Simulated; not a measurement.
# PH₄ (doublet): correlated methods under varied settings at distance P1–H2 = 1.519 Å

Aim: run PH₄ (doublet) at one geometry under a spread of methods and options, and see what each costs and gives.

The runs use an electronic-structure code, Gaussian basis; the settings change from run to run.

15 further runs of the same task are left out: 11 that didn't finish, 4 set aside as unsound or not needed.

### 1 The geometry

The geometry derives from a PBE0/def2-TZVP stationary point (not a proven minimum). One bond is set to the value named and the two fragments are kept rigid.

5 atoms, charge 0, spin multiplicity 2.

Atoms are counted from 1 here; the program's logs count them from 0.

Bond lengths: P1–H2 1.519 Å, P1–H3 1.410 Å, P1–H4 1.410 Å, P1–H5 1.519 Å. Angles: H2–P1–H3 92.8°, H2–P1–H4 92.8°, H2–P1–H5 171.2°, H3–P1–H4 99.8°, H3–P1–H5 92.8°, H4–P1–H5 92.8°.

Geometry (Å):

```xyz
5
H4P
P     0.04563    0.00000    0.00000
H     0.16158    0.00000   -1.51467
H    -0.86263    1.07824    0.00000
H    -0.86263   -1.07824    0.00000
H     0.16158    0.00000    1.51467
```

### 2 CCSD on UHF/6-31G

Contents of in.yaml:

```yaml
crystal:
  periodic: [false, false, false]
  atoms:
    - {symbol: P, position_ang: [0.045627, 0.000000, 0.000000]}
    - {symbol: H, position_ang: [0.161577, 0.000000, -1.514668]}
    - {symbol: H, position_ang: [-0.862630, 1.078238, 0.000000]}
    - {symbol: H, position_ang: [-0.862630, -1.078238, 0.000000]}
    - {symbol: H, position_ang: [0.161577, 0.000000, 1.514668]}
basis:
  gaussian: {orbitals: 6-31G}
magnetization: {spin_polarized: true, initial_magnetization: 1}
correlation: {method: ccsd, electrons: all}
accuracy: high
```

Run with:

```console
> dft run in.yaml --threads 1 --pin off --events-out ev --progress --plain --max-ram 2393MiB
```

The program printed:

```text
Functional definition: HF
  name "HF"
  cite "Fock, Z. Phys. 61, 126 (1930) doi:10.1007/BF01340294"
  parent pbe
  exchange = exact_x
  correlation = 0
472 factors; integrals over basis functions are off by at most 3.7e-9 eV
mean field evaluation 1: about -9329.3875 eV, gradient 6.8e0 eV
mean field evaluation 2: about -9329.3923 eV, gradient 6.8e0 eV
mean field evaluation 4: about -9329.9296 eV, gradient 7.5e-1 eV
mean field evaluation 8: about -9329.9420 eV, gradient 6.4e-7 eV
mean field evaluation 16: about -9329.9237 eV, gradient 7.5e-1 eV
mean field -9329.94197226 eV, -342.8690434188 hartree, gradient 3.0e-8 eV, S^2 0.783881; 0 other end points of the search recorded, 0 dependent functions left out
reference -9329.94197226 eV, -342.8690434188 hartree; 10, 9 occupied and 11, 12 virtual orbitals, 472 factors
second order -1.94762771 eV of doubles, -0.00000000 eV of singles
cycle   1  -2.38076086 eV  change   -4.3e-1 eV  update   5.6e-2
cycle   2  -2.60736144 eV  change   -2.3e-1 eV  update   2.5e-2
cycle   3  -2.61947318 eV  change   -1.2e-2 eV  update   6.6e-3
cycle   4  -2.62192755 eV  change   -2.5e-3 eV  update   1.7e-3
cycle   5  -2.62148569 eV  change    4.4e-4 eV  update   4.1e-4
cycle   6  -2.62149826 eV  change   -1.3e-5 eV  update   1.6e-4
cycle   7  -2.62156073 eV  change   -6.2e-5 eV  update   5.2e-5
cycle   8  -2.62152962 eV  change    3.1e-5 eV  update   1.7e-5
cycle   9  -2.62153638 eV  change   -6.8e-6 eV  update   5.2e-6
cycle  10  -2.62153581 eV  change    5.7e-7 eV  update   1.8e-6
cycle  11  -2.62153653 eV  change   -7.3e-7 eV  update   5.6e-7
cycle  12  -2.62153611 eV  change    4.2e-7 eV  update   1.8e-7
cycle  13  -2.62153624 eV  change   -1.3e-7 eV  update   6.8e-8
cycle  14  -2.62153628 eV  change   -3.6e-8 eV  update   2.7e-8
cycle  15  -2.62153628 eV  change  -4.6e-10 eV  update   1.4e-8
cycle  16  -2.62153622 eV  change    5.9e-8 eV  update   7.4e-8
cycle  17  -2.62153621 eV  change    8.0e-9 eV  update   2.8e-8
cycle  18  -2.62153621 eV  change   -3.9e-9 eV  update   7.7e-9
cycle  19  -2.62153622 eV  change   -2.4e-9 eV  update   2.7e-9
cycle  20  -2.62153622 eV  change   7.8e-11 eV  update  8.0e-10
Total energy: -9332.56350848 eV, -342.9653830979 hartree
```

It took 0.78 s on 1 thread of Intel Xeon Platinum 8259CL at 2.50GHz, shared host.

From the report: ⟨S²⟩ of the determinant 0.784 (pure doublet: 0.75); correlation -2.6215 eV; T1 0.008; largest double amplitude 0.09.

### 3 CCSD on UHF/STO-3G

in.yaml, as its differences from that of step 2:

```diff
@@ -9,5 +9,5 @@
 basis:
-  gaussian: {orbitals: 6-31G}
+  gaussian: {orbitals: STO-3G}
 magnetization: {spin_polarized: true, initial_magnetization: 1}
-correlation: {method: ccsd, electrons: all}
-accuracy: high
+correlation: {method: ccsd, electrons: outside_noble_gas}
+output: {forces: true}
```

Same command.

The program printed:

```text
Functional definition: HF
  name "HF"
  cite "Fock, Z. Phys. 61, 126 (1930) doi:10.1007/BF01340294"
  parent pbe
  exchange = exact_x
  correlation = 0
146 factors; integrals over basis functions are off by at most 1.7e-5 eV
mean field evaluation 1: about -9226.1361 eV, gradient 5.1e0 eV
mean field evaluation 2: about -9226.1791 eV, gradient 5.1e0 eV
mean field evaluation 4: about -9226.5798 eV, gradient 9.0e-1 eV
mean field evaluation 8: about -9226.5996 eV, gradient 7.7e-3 eV
mean field evaluation 16: about -9226.5559 eV, gradient 2.5e-1 eV
mean field -9226.59961627 eV, -339.0712818843 hartree, gradient 9.2e-7 eV, S^2 0.796183; 0 other end points of the search recorded, 0 dependent functions left out
5 core orbitals not correlated: weight in the atoms' cores, before any rotation towards them, 1.000 or more for the frozen orbitals, at most 0.000 for the correlated occupied ones
reference -9226.59961627 eV, -339.0712818843 hartree; 5, 4 occupied and 3, 4 virtual orbitals, 146 factors
second order -1.17798379 eV of doubles, -0.00000000 eV of singles
cycle   1  -1.58852301 eV  change   -4.1e-1 eV  update   5.9e-2
cycle   2  -1.86881751 eV  change   -2.8e-1 eV  update   2.8e-2
cycle   3  -1.88304024 eV  change   -1.4e-2 eV  update   6.8e-3
cycle   4  -1.88644614 eV  change   -3.4e-3 eV  update   1.1e-3
cycle   5  -1.88543106 eV  change    1.0e-3 eV  update   2.6e-4
cycle   6  -1.88585460 eV  change   -4.2e-4 eV  update   8.9e-5
cycle   7  -1.88577185 eV  change    8.3e-5 eV  update   2.4e-5
cycle   8  -1.88579100 eV  change   -1.9e-5 eV  update   7.1e-6
cycle   9  -1.88578821 eV  change    2.8e-6 eV  update   2.1e-6
the calculation of the forces begins
Total energy: -9228.48540448 eV, -339.1405833226 hartree
Atom 0 at     0.045627     0.000000     0.000000 Å, force     1.012483    -0.000000     0.000000 eV/Å
Atom 1 at     0.161577     0.000000    -1.514668 Å, force    -0.420577    -0.000000    -0.903257 eV/Å
Atom 2 at    -0.862630     1.078238     0.000000 Å, force    -0.085665    -0.282190    -0.000000 eV/Å
Atom 3 at    -0.862630    -1.078238     0.000000 Å, force    -0.085665     0.282190    -0.000000 eV/Å
Atom 4 at     0.161577     0.000000     1.514668 Å, force    -0.420577    -0.000000     0.903257 eV/Å
Dipole moment:    -0.114013     0.000000    -0.000000 e Å
```

Wall time 0.33 s (1 thread of Intel Xeon Platinum 8259CL at 2.50GHz, shared host).

From the report: ⟨S²⟩ of the determinant 0.796 (pure doublet: 0.75); correlation -1.8858 eV; T1 0.012; largest double amplitude 0.12.

### 4 HF/6-31G

in.yaml, as its differences from that of step 3:

```diff
@@ -9,5 +9,5 @@
 basis:
-  gaussian: {orbitals: STO-3G}
-magnetization: {spin_polarized: true, initial_magnetization: 1}
-correlation: {method: ccsd, electrons: outside_noble_gas}
-output: {forces: true}
+  gaussian: {orbitals: 6-31G, fitting: {mean_field: def2-universal-jkfit}}
+magnetization: {spin_polarized: false, initial_magnetization: 1}
+hamiltonian: {xc: hf}
+output: {orbitals: {seedname: orbitals}}
```

The command is unchanged.

The program printed:

```text
Functional definition: HF
  name "HF"
  cite "Fock, Z. Phys. 61, 126 (1930) doi:10.1007/BF01340294"
  parent pbe
  exchange = exact_x
  correlation = 0
200 factors; integrals over basis functions are off by at most 1.1e-1 eV
mean field evaluation 1: about -9329.3948 eV, gradient 8.1e0 eV
mean field evaluation 2: about -9329.7135 eV, gradient 1.6e0 eV
mean field evaluation 4: about -9329.7296 eV, gradient 2.7e-1 eV
mean field evaluation 8: about -9296.8153 eV, gradient 3.9e1 eV
mean field -9329.73024180 eV, -342.8612624677 hartree, gradient 2.5e-5 eV, S^2 0.750000; 0 other end points of the search recorded, 0 dependent functions left out
reference -9329.73024180 eV, -342.8612624677 hartree; 10, 9 occupied and 11, 12 virtual orbitals, 200 factors
Total energy: -9329.73024180 eV, -342.8612624677 hartree
```

Wall time 0.12 s (1 thread of Intel Xeon Platinum 8259CL at 2.50GHz, shared host).

### 5 CCSD(T) on UHF/6-31G

in.yaml, as its differences from that of step 4:

```diff
@@ -9,5 +9,5 @@
 basis:
-  gaussian: {orbitals: 6-31G, fitting: {mean_field: def2-universal-jkfit}}
-magnetization: {spin_polarized: false, initial_magnetization: 1}
-hamiltonian: {xc: hf}
-output: {orbitals: {seedname: orbitals}}
+  gaussian: {orbitals: 6-31G}
+magnetization: {spin_polarized: true, initial_magnetization: 1}
+correlation: {method: ccsd_t, electrons: outside_noble_gas}
+accuracy: high
```

Same command.

The program printed:

```text
Functional definition: HF
  name "HF"
  cite "Fock, Z. Phys. 61, 126 (1930) doi:10.1007/BF01340294"
  parent pbe
  exchange = exact_x
  correlation = 0
472 factors; integrals over basis functions are off by at most 3.7e-9 eV
mean field evaluation 1: about -9329.3875 eV, gradient 6.8e0 eV
mean field evaluation 2: about -9329.3923 eV, gradient 6.8e0 eV
mean field evaluation 4: about -9329.9296 eV, gradient 7.5e-1 eV
mean field evaluation 8: about -9329.9420 eV, gradient 6.4e-7 eV
mean field evaluation 16: about -9329.9237 eV, gradient 7.5e-1 eV
mean field -9329.94197226 eV, -342.8690434188 hartree, gradient 3.0e-8 eV, S^2 0.783881; 0 other end points of the search recorded, 0 dependent functions left out
5 core orbitals not correlated: weight in the atoms' cores, before any rotation towards them, 1.000 or more for the frozen orbitals, at most 0.000 for the correlated occupied ones
reference -9329.94197226 eV, -342.8690434188 hartree; 5, 4 occupied and 11, 12 virtual orbitals, 472 factors
second order -1.85235545 eV of doubles, -0.00000000 eV of singles
cycle   1  -2.29486265 eV  change   -4.4e-1 eV  update   5.6e-2
cycle   2  -2.52127453 eV  change   -2.3e-1 eV  update   2.5e-2
cycle   3  -2.53404035 eV  change   -1.3e-2 eV  update   6.6e-3
cycle   4  -2.53618827 eV  change   -2.1e-3 eV  update   1.6e-3
cycle   5  -2.53565659 eV  change    5.3e-4 eV  update   3.7e-4
cycle   6  -2.53580072 eV  change   -1.4e-4 eV  update   1.3e-4
cycle   7  -2.53583299 eV  change   -3.2e-5 eV  update   4.9e-5
cycle   8  -2.53580213 eV  change    3.1e-5 eV  update   1.6e-5
cycle   9  -2.53581562 eV  change   -1.3e-5 eV  update   4.7e-6
cycle  10  -2.53581188 eV  change    3.7e-6 eV  update   1.4e-6
cycle  11  -2.53581218 eV  change   -3.0e-7 eV  update   4.1e-7
cycle  12  -2.53581232 eV  change   -1.4e-7 eV  update   1.5e-7
cycle  13  -2.53581230 eV  change    1.5e-8 eV  update   4.8e-8
cycle  14  -2.53581234 eV  change   -3.8e-8 eV  update   2.2e-8
cycle  15  -2.53581232 eV  change    1.8e-8 eV  update   1.5e-8
cycle  16  -2.53581214 eV  change    1.9e-7 eV  update   6.1e-8
cycle  17  -2.53581207 eV  change    6.7e-8 eV  update   2.2e-8
cycle  18  -2.53581207 eV  change    1.8e-9 eV  update   5.5e-9
cycle  19  -2.53581207 eV  change   -3.3e-9 eV  update   1.8e-9
cycle  20  -2.53581207 eV  change  -4.6e-10 eV  update  5.9e-10
perturbative correction -0.02902563 eV, -0.0010666722 hartree
Total energy: -9332.50680996 eV, -342.9632994659 hartree
```

It took 0.72 s on 1 thread of Intel Xeon Platinum 8259CL at 2.50GHz, shared host.

From the report: ⟨S²⟩ of the determinant 0.784 (pure doublet: 0.75); correlation -2.5648 eV; T1 0.011; largest double amplitude 0.09.

### 6 NEVPT4(SD)(3,2)/6-31G

in.yaml, as its differences from that of step 5:

```diff
@@ -10,4 +10,4 @@
   gaussian: {orbitals: 6-31G}
-magnetization: {spin_polarized: true, initial_magnetization: 1}
-correlation: {method: ccsd_t, electrons: outside_noble_gas}
+magnetization: {spin_polarized: false, initial_magnetization: 1}
+correlation: {method: fic_nevpt4_sd, electrons: outside_noble_gas, active_space: {window: {electrons: 3, orbitals: 2}}}
 accuracy: high
```

The command is unchanged.

The program printed:

```text
Functional definition: HF
  name "HF"
  cite "Fock, Z. Phys. 61, 126 (1930) doi:10.1007/BF01340294"
  parent pbe
  exchange = exact_x
  correlation = 0
472 factors; integrals over basis functions are off by at most 3.7e-9 eV
mean field evaluation 1: about -9329.3893 eV, gradient 8.1e0 eV
mean field evaluation 2: about -9329.3940 eV, gradient 8.1e0 eV
mean field evaluation 4: about -9329.7296 eV, gradient 2.7e-1 eV
mean field evaluation 8: about -9329.7302 eV, gradient 4.9e-7 eV
mean field -9329.73015933 eV, -342.8612594370 hartree, gradient 1.2e-8 eV, S^2 0.750000; 0 other end points of the search recorded, 0 dependent functions left out
reference -9329.73015933 eV, -342.8612594370 hartree; 10, 9 occupied and 11, 12 virtual orbitals, 472 factors
state -9329.73015933 eV, -342.8612594370 hartree
state -9329.73015933 eV, -342.8612594370 hartree; corrected -9332.44663935 eV, -342.9610882364 hartree
WARN: 1 active orbitals are nearly empty or full. The corrections depend on them more than the energy does, and are more stable in an active space without them
Total energy: -9332.44663935 eV, -342.9610882364 hartree
```

Wall time 0.6 s (1 thread of Intel Xeon Platinum 8259CL at 2.50GHz, shared host).

From the report: 2 determinants; active occupations 2.00, 1.00. The report marks this result as in doubt.

### 7 CISD/pcseg-2

in.yaml, as its differences from that of step 6:

```diff
@@ -9,5 +9,4 @@
 basis:
-  gaussian: {orbitals: 6-31G}
+  gaussian: {orbitals: pcseg-2}
 magnetization: {spin_polarized: false, initial_magnetization: 1}
-correlation: {method: fic_nevpt4_sd, electrons: outside_noble_gas, active_space: {window: {electrons: 3, orbitals: 2}}}
-accuracy: high
+correlation: {active_space: {ras: {orbitals: [4, 1, 80], electrons: 9, max_holes: 2, max_particles: 2}, fixed_orbitals: true}}
```

Launched as before.

The program printed:

```text
Functional definition: HF
  name "HF"
  cite "Fock, Z. Phys. 61, 126 (1930) doi:10.1007/BF01340294"
  parent pbe
  exchange = exact_x
  correlation = 0
518 factors; integrals over basis functions are off by at most 1.1e-3 eV
mean field evaluation 1: about -9332.0113 eV, gradient 9.7e0 eV
mean field evaluation 2: about -9332.0166 eV, gradient 9.7e0 eV
mean field evaluation 4: about -9332.7380 eV, gradient 6.7e-1 eV
mean field evaluation 8: about -9332.7457 eV, gradient 5.0e-4 eV
mean field -9332.74574717 eV, -342.9720802463 hartree, gradient 7.0e-6 eV, S^2 0.750000; 0 other end points of the search recorded, 0 dependent functions left out
reference -9332.74574717 eV, -342.9720802463 hartree; 10, 9 occupied and 80, 81 virtual orbitals, 518 factors
state -9338.21841596 eV, -343.1731971146 hartree
Total energy: -9338.21841596 eV, -343.1731971146 hartree
```

Wall time 12 s (1 thread of Intel Xeon Platinum 8259CL at 2.50GHz, shared host); peak memory 0.31 GiB.

From the report: 69,060 determinants.

### 8 The runs in one table

Where basis and cores are those of an earlier FCI/6-31G run (-9332.5188 eV), and the state is the same kind, the miss against it is given. † marks a result that the program doubts.

| level | correlated | functions | energy (eV) | from FCI (meV) | time |
| --- | --- | --- | --- | --- | --- |
| CCSD on UHF/6-31G | all | 21 | -9332.5635 |  | 0.78 s |
| CCSD on UHF/STO-3G | outside noble gas | 13 | -9228.4854 |  | 0.33 s |
| HF/6-31G |  | 21 | -9329.7302 | 2788.5 | 0.12 s |
| CCSD(T) on UHF/6-31G | outside noble gas | 21 | -9332.5068 | 12.0 | 0.72 s |
| NEVPT4(SD)(3,2)/6-31G † | outside noble gas | 21 | -9332.4466 | 72.1 | 0.6 s |
| CISD/pcseg-2 | valence | 90 | -9338.2184 |  | 12 s |

### 9 Summary of results

```
quantity               value
    runs                   6
quickest    HF/6-31G, 0.12 s
 slowest  CISD/pcseg-2, 12 s
```

Total energies in different bases, with other cores or another treatment of relativity can't be set against each other. CISD/pcseg-2 took 100 times as long as HF/6-31G; the jobs differ in more than the method. Among the correlated runs with a miss given, it spans +12 to +72 meV. Hartree-Fock, CASSCF and CASCI lack dynamic correlation by design.
